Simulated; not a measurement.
## Bulk modulus B0 of some III–V compounds, all zinc-blende

Method: PBEsol-D3(BJ) (plane waves, PAW). References are measured values corrected to a static lattice.

Values in GPa.

| solid | reference | PBEsol-D3(BJ) | error (%) |
|---|---|---|---|
| zinc-blende BP | 176 (168–176) | 176 | 0.0 |
| cubic BN | 410 (388–410) | 393 | -4.1 |
| zinc-blende GaAs | 76.7 | 74.8 | -2.5 |
| zinc-blende InSb | 46.1 | 47.2 | +2.4 |
| zinc-blende GaP | 89.6 | 90.5 | +1.0 |
| zinc-blende InP | 72 | 71.9 | -0.1 |
| zinc-blende InAs | 58.6 | 60.6 | +3.4 |

Over these 7 solids the mean error is 0.0 %, the mean absolute error 1.9 % (median 2.4 %), and the worst case cubic BN at -4.1 %; the value is too high in 3 of 7 cases.

All these references are brought to a static lattice.

Spin–orbit coupling is left out, also for the solids with elements from indium on (zinc-blende InSb, zinc-blende InP, zinc-blende InAs); its size isn't shown.

Brackets give the range of the sources taken for a reference, where it is wide; it can hold other temperatures.

Differences are worked out from the printed values.

Each level is taken at its own relaxed cell. Caveats: the gap of the solid is closed in this run (zinc-blende InSb, zinc-blende InAs). The program's density-functional and Hartree–Fock values are scalar-relativistic unless marked +SOC, with PAW data made under PBE.

Not in this set, of the III–V compounds with a reference value in our tables and a result at some level: 3 for a reference at room or unstated temperature; 1 for no value at PBEsol-D3(BJ) (not run, a failed fit, an unstable or unbound cell, or a value held back for tests); 1 for a high-temperature or high-pressure phase; 1 for sources at odds. These can be a level's best or worst cases. At least 2 more with a reference value are held back for tests. Solids without a released value at any level aren't counted. Layered and molecular crystals are counted apart.

References as tabulated in Mejia-Rodriguez and Trickey (2018), arXiv:1807.09216; Goldzak et al. (2022), arXiv:2208.04865.
